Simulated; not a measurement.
# SiO (triplet): correlated methods under varied settings at distance Si1–O2 = 3.744 Å

Aim: run SiO (triplet) at one geometry under a spread of methods and options, and see what each costs and gives.

Method: the settings change from run to run; program: unnamed code, Gaussian basis.

26 further runs of the same task are left out: 5 for a known fault of the program, 19 that didn't finish, 2 set aside as unsound or not needed. Runs told in other sessions of the task aren't counted.

## 1. The system

The geometry derives from a PBE0/def2-TZVP stationary point (not a proven minimum). One bond is set to the value named and the two fragments are kept rigid.

2 atoms, charge 0, spin multiplicity 3.

Atoms are counted from 1 here; the program's logs count them from 0.

No contacts short enough for the rule that draws bonds.

## 2. MP2 on UHF/6-31G

in.yaml

```yaml
crystal:
  periodic: [false, false, false]
  atoms:
    - {symbol: Si, position_ang: [0.000000, 0.000000, 0.000000]}
    - {symbol: O, position_ang: [0.000000, 0.000000, 3.744000]}
basis:
  gaussian: {orbitals: 6-31G, fitting: {mean_field: def2-universal-jkfit}}
magnetization: {spin_polarized: true, initial_magnetization: 2}
correlation: {method: mp2, electrons: outside_noble_gas}
```

Command:

```console
$ dft run in.yaml --threads 1 --pin off --events-out ev --progress --plain --max-ram 2393MiB
```

Log:

```text
Functional definition: HF
  name "HF"
  cite "Fock, Z. Phys. 61, 126 (1930) doi:10.1007/BF01340294"
  parent pbe
  exchange = exact_x
  correlation = 0
205 factors; integrals over basis functions are off by at most 4.5e-3 eV
mean field evaluation 1: about -9887.1914 eV, gradient 2.0e1 eV
mean field evaluation 2: about -9799.9640 eV, gradient 8.4e1 eV
mean field evaluation 4: about -9890.1448 eV, gradient 2.6e0 eV
mean field evaluation 8: about -9890.1998 eV, gradient 2.1e0 eV
mean field evaluation 16: about -9893.7645 eV, gradient 2.1e-6 eV
mean field evaluation 32: about -9891.8137 eV, gradient 5.8e-4 eV
mean field evaluation 64: about -9893.8066 eV, gradient 2.2e-2 eV
mean field evaluation 96: about -9893.7420 eV, gradient 5.4e-7 eV
mean field evaluation 128: about -9893.7319 eV, gradient 9.0e-2 eV
mean field evaluation 160: about -9893.7645 eV, gradient 2.6e-5 eV
mean field evaluation 192: about -9893.8029 eV, gradient 1.4e-1 eV
mean field evaluation 224: about -9893.7408 eV, gradient 3.3e-1 eV
mean field evaluation 256: about -9893.7645 eV, gradient 1.9e-3 eV
mean field evaluation 288: about -9893.7420 eV, gradient 1.1e-3 eV
mean field evaluation 320: about -9890.1974 eV, gradient 2.3e-1 eV
mean field -9893.80660512 eV, -363.5906864753 hartree, gradient 2.0e-6 eV, S^2 3.003762; 35 other end points of the search recorded, 0 dependent functions left out
6 core orbitals not correlated: weight in the atoms' cores, before any rotation towards them, 1.000 or more for the frozen orbitals, at most 0.000 for the correlated occupied ones
reference -9893.80660512 eV, -363.5906864753 hartree; 6, 4 occupied and 10, 12 virtual orbitals, 205 factors
second order -1.79538504 eV of doubles, -0.00000000 eV of singles
Total energy: -9895.60199017 eV, -363.6566656587 hartree
```

It took 1.3 s on 1 thread of Arm Neoverse V2, shared host.

From the report: ⟨S²⟩ of the determinant 3.004 (pure triplet: 2.00). The determinant of MP2 (⟨S²⟩ 3.00) is far from a pure spin state, so its energy mixes those of several spin states; that is harmless only where they are near-degenerate.

## 3. BCCD/6-31G

in.yaml, as its differences from that of step 2:

```diff
@@ -8,2 +8,3 @@
 magnetization: {spin_polarized: true, initial_magnetization: 2}
-correlation: {method: mp2, electrons: outside_noble_gas}
+hamiltonian: {xc: {name: PBE}}
+correlation: {method: bccd, electrons: outside_noble_gas}
```

Same command.

Log, cut to the lines that bear on the results:

```text
Functional definition: PBE
  name "PBE"
  cite "Perdew, Burke & Ernzerhof, Phys. Rev. Lett. 77, 3865 (1996) doi:10.1103/PhysRevLett.77.3865"
  parent pbe
[...]
205 factors; integrals over basis functions are off by at most 4.5e-3 eV
[...]
mean field -9909.74919840 eV, -364.1765659719 hartree, gradient 1.2e-6 eV, S^2 2.652929; 26 other end points of the search recorded, 0 dependent functions left out
6 core orbitals not correlated: weight in the atoms' cores, before any rotation towards them, 1.000 or more for the frozen orbitals, at most 0.000 for the correlated occupied ones
reference -9890.30242386 eV, -363.4619101889 hartree; 6, 4 occupied and 10, 12 virtual orbitals, 205 factors
second order -4.59218074 eV of doubles, -0.76285153 eV of singles
cycle   1  -4.13975137 eV  change    -1.0e0 eV  update   1.0e-1
[...]
cycle  53  -6.12004938 eV  change   -3.3e-6 eV  update   1.7e-6
WARN: these amplitudes may be one of several solutions (largest doubles amplitude 0.79, level shift 12.60 eV)
Total energy: -9896.42247323 eV, -363.6868178552 hartree
```

Wall time 10 s (1 thread of Arm Neoverse V2, shared host).

From the report: ⟨S²⟩ of the determinant 2.653 (pure triplet: 2.00); correlation -6.1200 eV; largest double amplitude 0.79. The report flags that the cluster equations may have other roots.

## 4. MRCISD+Q(2,9)/6-31G

in.yaml

```yaml
crystal:
  periodic: [false, false, false]
  atoms:
    - {symbol: Si, position_ang: [0.000000, 0.000000, 0.000000]}
    - {symbol: O, position_ang: [0.000000, 0.000000, 3.744000]}
basis:
  gaussian: {orbitals: 6-31G}
magnetization: {spin_polarized: false, initial_magnetization: 2}
hamiltonian: {pseudopotentials: {relativity: scalar}}
correlation: {method: fic_mrcisd_q, electrons: outside_noble_gas, active_space: {window: {electrons: 2, orbitals: 9}, states: [{multiplicity: 3, weights: [0.5, 1, 1]}]}}
```

Launched as before.

Log, cut to the lines that bear on the results:

```text
Functional definition: HF
  name "HF"
  cite "Fock, Z. Phys. 61, 126 (1930) doi:10.1007/BF01340294"
  parent pbe
[...]
368 factors; integrals over basis functions are off by at most 2.9e-8 eV
[...]
mean field -9908.85224607 eV, -364.1436035817 hartree, gradient 1.3e-6 eV, S^2 2.000000; 21 other end points of the search recorded, 0 dependent functions left out
reference -9908.85224607 eV, -364.1436035817 hartree; 12, 10 occupied and 10, 12 virtual orbitals, 368 factors
state -9907.17023276 eV, -364.0817907327 hartree
state -9907.17023276 eV, -364.0817907327 hartree
state -9907.06922141 eV, -364.0780786342 hartree
contracted CI cycle   1: correlation 0.00000000 eV, 0.0000000000 hartree, residual 1.38e1 eV
contracted CI cycle   2: correlation -2.53414144 eV, -0.0931279803 hartree, residual 3.22e0 eV
contracted CI cycle   3: correlation -2.74303302 eV, -0.1008046042 hartree, residual 1.14e0 eV
[...]
contracted CI cycle  19: correlation -2.87676195 eV, -0.1057190518 hartree, residual 2.23e-2 eV
contracted CI cycle  20: correlation -2.87677267 eV, -0.1057194457 hartree, residual 8.89e-3 eV
contracted CI cycle  21: correlation -2.87677425 eV, -0.1057195038 hartree, residual 3.80e-3 eV
contracted CI cycle  22: correlation -2.87677495 eV, -0.1057195296 hartree, residual 3.32e-3 eV
contracted CI cycle  23: correlation -2.87677527 eV, -0.1057195414 hartree, residual 1.61e-3 eV
contracted CI cycle  24: correlation -2.87677533 eV, -0.1057195433 hartree, residual 5.86e-4 eV
state -9907.06922141 eV, -364.0780786342 hartree; corrected -9910.33554162 eV, -364.1981136877 hartree
[...]
an earlier search ended where averaged states of different weights were degenerate, so these states were given the mean of their weights and the orbitals were optimised with it
WARN: 3 active orbitals are nearly empty or full. The corrections depend on them more than the energy does, and are more stable in an active space without them
Total energy: -9910.53434952 eV, -364.2054197432 hartree
Relativity: scalar
```

Run time: 29 s. Hardware: 1 thread of Arm Neoverse V2, shared host; peak memory 0.29 GiB.

From the report: 36 determinants; active occupations (of the averaged states) 0.70, 0.70, 0.60, 0.00, 0.00, 0.00, 0.00, 0.00, 0.00. The report marks this result as in doubt.

## 5. CCSD/cc-pVDZ

in.yaml

```yaml
crystal:
  periodic: [false, false, false]
  atoms:
    - {symbol: Si, position_ang: [0.000000, 0.000000, 0.000000]}
    - {symbol: O, position_ang: [0.000000, 0.000000, 3.744000]}
basis:
  gaussian: {orbitals: cc-pVDZ}
magnetization: {spin_polarized: true, initial_magnetization: 2}
hamiltonian: {xc: {name: PBE0}}
correlation: {method: ccsd, electrons: outside_noble_gas, diis_vectors: 1}
accuracy: high
output: {forces: true}
```

The command is unchanged.

Log, cut to the lines that bear on the results:

```text
Functional definition: PBE0
  name "PBE0"
  cite "Adamo & Barone, J. Chem. Phys. 110, 6158 (1999) doi:10.1063/1.478522"
  cite "Perdew, Burke & Ernzerhof, Phys. Rev. Lett. 77, 3865 (1996) doi:10.1103/PhysRevLett.77.3865"
  parent pbe
[...]
533 factors; integrals over basis functions are off by at most 2.6e-9 eV
[...]
mean field -9911.36698076 eV, -364.2360183769 hartree, gradient 1.2e-8 eV, S^2 2.896666; 26 other end points of the search recorded, 0 dependent functions left out
6 core orbitals not correlated: weight in the atoms' cores, before any rotation towards them, 1.000 or more for the frozen orbitals, at most 0.000 for the correlated occupied ones
reference -9894.38474553 eV, -363.6119327435 hartree; 6, 4 occupied and 20, 22 virtual orbitals, 533 factors
second order -4.18590200 eV of doubles, -0.27915305 eV of singles
cycle   1  -4.95890385 eV  change   -4.9e-1 eV  update   7.1e-2
[...]
cycle 174  -5.40328001 eV  change  -1.0e-10 eV  update  7.2e-10
WARN: the results are in doubt because among natural orbitals the method converges to other amplitudes
[...]
Total energy: -9899.78802554 eV, -363.8104996214 hartree
Atom 0 at     0.000000     0.000000     0.000000 Å, force     0.000000    -0.000000     0.052921 eV/Å
Atom 1 at     0.000000     0.000000     3.744000 Å, force     0.000000    -0.000000    -0.052921 eV/Å
Dipole moment:     0.000000    -0.000000    -0.018384 e Å
In doubt: among natural orbitals the method converges to other amplitudes
```

Run time: 53 s. Hardware: 1 thread of Arm Neoverse V2, shared host.

From the report: ⟨S²⟩ of the determinant 2.897 (pure triplet: 2.00); correlation -5.4033 eV; T1 0.043; largest double amplitude 0.33. The determinant of CCSD (⟨S²⟩ 2.90) is far from a pure spin state, so its energy mixes those of several spin states; that is harmless only where they are near-degenerate. The orbitals are Kohn-Sham ones, so correlation energy and T1 don't compare with those on Hartree-Fock orbitals. The program marks this result as in doubt; its last lines say why.

## 6. HF (ROHF)/aug-cc-pVDZ

in.yaml

```yaml
crystal:
  periodic: [false, false, false]
  atoms:
    - {symbol: Si, position_ang: [0.000000, 0.000000, 0.000000]}
    - {symbol: O, position_ang: [0.000000, 0.000000, 3.744000]}
basis:
  gaussian: {orbitals: aug-cc-pVDZ}
magnetization: {spin_polarized: false, initial_magnetization: 2}
hamiltonian: {xc: hf}
accuracy: high
output: {orbitals: {seedname: orbitals}}
```

Launched as before.

Log, cut to the lines that bear on the results:

```text
Functional definition: HF
  name "HF"
  cite "Fock, Z. Phys. 61, 126 (1930) doi:10.1007/BF01340294"
  parent pbe
[...]
848 factors; integrals over basis functions are off by at most 3.5e-9 eV
[...]
mean field -9893.55807459 eV, -363.5815531465 hartree, gradient 8.8e-9 eV, S^2 2.000000; 15 other end points of the search recorded, 0 dependent functions left out
reference -9893.55807459 eV, -363.5815531465 hartree; 12, 10 occupied and 38, 40 virtual orbitals, 848 factors
Total energy: -9893.55807459 eV, -363.5815531465 hartree
```

Run time: 4 s. Hardware: 1 thread of Arm Neoverse V2, shared host.

## 7. CASCI(4,7)/def2-SVP

in.yaml

```yaml
crystal:
  periodic: [false, false, false]
  atoms:
    - {symbol: Si, position_ang: [0.000000, 0.000000, 0.000000]}
    - {symbol: O, position_ang: [0.000000, 0.000000, 3.744000]}
basis:
  gaussian: {orbitals: def2-SVP}
magnetization: {spin_polarized: false, initial_magnetization: 2}
correlation: {active_space: {window: {electrons: 4, orbitals: 7}, fixed_orbitals: true, states: [{multiplicity: 3, weights: [0.5, 1]}]}}
accuracy: high
scf: {lower_state_search: full}
```

Same command.

Log, cut to the lines that bear on the results:

```text
Functional definition: HF
  name "HF"
  cite "Fock, Z. Phys. 61, 126 (1930) doi:10.1007/BF01340294"
  parent pbe
[...]
450 factors; integrals over basis functions are off by at most 4.0e-9 eV
[...]
mean field -9888.79228956 eV, -363.4064137771 hartree, gradient 1.5e-8 eV, S^2 2.000000; 30 other end points of the search recorded, 0 dependent functions left out
reference -9888.79228956 eV, -363.4064137771 hartree; 12, 10 occupied and 20, 22 virtual orbitals, 450 factors
state -9890.33442669 eV, -363.4630862715 hartree
state -9890.23378134 eV, -363.4593876231 hartree
Total energy: -9890.26732979 eV, -363.4606205059 hartree
```

Wall time 1.8 s (1 thread of Arm Neoverse V2, shared host).

From the report: 108 determinants; active occupations (of the averaged states) 1.02, 1.00, 0.98, 0.67, 0.33, 0.00, 0.00.

## 8. HF (ROHF)/6-31G

in.yaml

```yaml
crystal:
  periodic: [false, false, false]
  atoms:
    - {symbol: Si, position_ang: [0.000000, 0.000000, 0.000000]}
    - {symbol: O, position_ang: [0.000000, 0.000000, 3.744000]}
basis:
  gaussian: {orbitals: 6-31G}
magnetization: {spin_polarized: false, initial_magnetization: 2}
hamiltonian: {xc: hf, pseudopotentials: {relativity: none}}
output: {forces: true, orbitals: {seedname: orbitals}}
```

The command is unchanged.

Log, cut to the lines that bear on the results:

```text
Functional definition: HF
  name "HF"
  cite "Fock, Z. Phys. 61, 126 (1930) doi:10.1007/BF01340294"
  parent pbe
[...]
215 factors; integrals over basis functions are off by at most 4.0e-4 eV
[...]
mean field -9892.67824118 eV, -363.5492198653 hartree, gradient 3.6e-6 eV, S^2 2.000000; 14 other end points of the search recorded, 0 dependent functions left out
[...]
reference -9892.67824118 eV, -363.5492198653 hartree; 12, 10 occupied and 10, 12 virtual orbitals, 215 factors
Total energy: -9892.67824118 eV, -363.5492198653 hartree
Atom 0 at     0.000000     0.000000     0.000000 Å, force    -0.000000    -0.000000     0.050042 eV/Å
Atom 1 at     0.000000     0.000000     3.744000 Å, force     0.000000     0.000000    -0.050042 eV/Å
Dipole moment:    -0.000000     0.000000     0.030500 e Å
```

It took 0.63 s on 1 thread of Arm Neoverse V2, shared host.

## 9. MP2 on UHF/6-31G

in.yaml

```yaml
crystal:
  periodic: [false, false, false]
  atoms:
    - {symbol: Si, position_ang: [0.000000, 0.000000, 0.000000]}
    - {symbol: O, position_ang: [0.000000, 0.000000, 3.744000]}
basis:
  gaussian: {orbitals: 6-31G}
magnetization: {spin_polarized: true, initial_magnetization: 2}
correlation: {method: mp2, electrons: outside_noble_gas}
output: {forces: true}
```

Same command.

Log, cut to the lines that bear on the results:

```text
Functional definition: HF
  name "HF"
  cite "Fock, Z. Phys. 61, 126 (1930) doi:10.1007/BF01340294"
  parent pbe
[...]
215 factors; integrals over basis functions are off by at most 4.0e-4 eV
[...]
mean field -9893.80704216 eV, -363.5907025360 hartree, gradient 8.1e-6 eV, S^2 3.003763; 35 other end points of the search recorded, 0 dependent functions left out
6 core orbitals not correlated: weight in the atoms' cores, before any rotation towards them, 1.000 or more for the frozen orbitals, at most 0.000 for the correlated occupied ones
reference -9893.80704216 eV, -363.5907025360 hartree; 6, 4 occupied and 10, 12 virtual orbitals, 215 factors
second order -1.79525747 eV of doubles, -0.00000000 eV of singles
[...]
Total energy: -9895.60229963 eV, -363.6566770313 hartree
Atom 0 at     0.000000     0.000000     0.000000 Å, force     0.000000     0.000000     0.072417 eV/Å
Atom 1 at     0.000000     0.000000     3.744000 Å, force    -0.000000    -0.000000    -0.072417 eV/Å
Dipole moment:    -0.000000     0.000000     0.038533 e Å
```

Wall time 1.2 s (1 thread of Arm Neoverse V2, shared host).

From the report: ⟨S²⟩ of the determinant 3.004 (pure triplet: 2.00). The determinant of MP2 (⟨S²⟩ 3.00) is far from a pure spin state, so its energy mixes those of several spin states; that is harmless only where they are near-degenerate.

## 10. HF (UHF)/STO-3G

in.yaml

```yaml
crystal:
  periodic: [false, false, false]
  atoms:
    - {symbol: Si, position_ang: [0.000000, 0.000000, 0.000000]}
    - {symbol: O, position_ang: [0.000000, 0.000000, 3.744000]}
basis:
  gaussian: {orbitals: STO-3G, fitting: {mean_field: def2-universal-jkfit}}
magnetization: {spin_polarized: true, initial_magnetization: 2}
hamiltonian: {xc: hf, pseudopotentials: {relativity: none}}
output: {forces: true, orbitals: {seedname: orbitals}}
```

Same command.

Log, cut to the lines that bear on the results:

```text
Functional definition: HF
  name "HF"
  cite "Fock, Z. Phys. 61, 126 (1930) doi:10.1007/BF01340294"
  parent pbe
[...]
205 factors; integrals over basis functions are off by at most 7.5e-3 eV
[...]
mean field -9775.52031351 eV, -359.2437454358 hartree, gradient 3.8e-10 eV, S^2 2.999998; 11 other end points of the search recorded, 0 dependent functions left out
[...]
reference -9775.52031351 eV, -359.2437454358 hartree; 12, 10 occupied and 2, 4 virtual orbitals, 205 factors
Total energy: -9775.52031351 eV, -359.2437454358 hartree
Atom 0 at     0.000000     0.000000     0.000000 Å, force    -0.000000     0.000000     0.025313 eV/Å
Atom 1 at     0.000000     0.000000     3.744000 Å, force     0.000000    -0.000000    -0.025313 eV/Å
Dipole moment:    -0.000000     0.000000     0.005452 e Å
```

Wall time 0.39 s (1 thread of Arm Neoverse V2, shared host).

From the report: ⟨S²⟩ of the determinant 3.000 (pure triplet: 2.00). The determinant of HF (⟨S²⟩ 3.00) is far from a pure spin state, so its energy mixes those of several spin states; that is harmless only where they are near-degenerate.

## 11. The runs in one table

Where basis and cores are those of an earlier FCI/6-31G run (-9896.6361 eV), and the records show the same count of frozen orbitals and kind of state, the miss against it is given; a blank cell means that this couldn't be shown. † marks a result that the program doubts.

| level | correlated | functions | energy (eV) | from FCI (meV) | time |
| --- | --- | --- | --- | --- | --- |
| MP2 on UHF/6-31G | outside noble gas | 22 | -9895.6020 | 1034.1 | 1.3 s |
| BCCD/6-31G (on PBE orbitals) † | outside noble gas | 22 | -9896.4225 | 213.6 | 10 s |
| MRCISD+Q(2,9)/6-31G (mean of several states, relativity set) † | outside noble gas | 22 | -9910.5343 |  | 29 s |
| CCSD/cc-pVDZ (on PBE0 orbitals) † | outside noble gas | 32 | -9899.7880 |  | 53 s |
| HF (ROHF)/aug-cc-pVDZ |  | 50 | -9893.5581 |  | 4 s |
| CASCI(4,7)/def2-SVP (mean of several states) |  | 32 | -9890.2673 |  | 1.8 s |
| HF (ROHF)/6-31G |  | 22 | -9892.6782 |  | 0.63 s |
| MP2 on UHF/6-31G | outside noble gas | 22 | -9895.6023 | 1033.8 | 1.2 s |
| HF (UHF)/STO-3G |  | 14 | -9775.5203 |  | 0.39 s |

## 12. Summary of results

| quantity | value |
| --- | --- |
| runs | 9 |
| quickest | HF (UHF)/STO-3G, 0.39 s |
| slowest | CCSD/cc-pVDZ (on PBE0 orbitals) †, 53 s |

**Reading.** Total energies in different bases, with other cores or another treatment of relativity can't be set against each other. CCSD/cc-pVDZ (on PBE0 orbitals) † took 135 times as long as HF (UHF)/STO-3G; the jobs differ in more than the method. Among the correlated runs with a miss given, it spans +214 to +1034 meV. Cores frozen from Kohn-Sham orbitals shift the total energy.
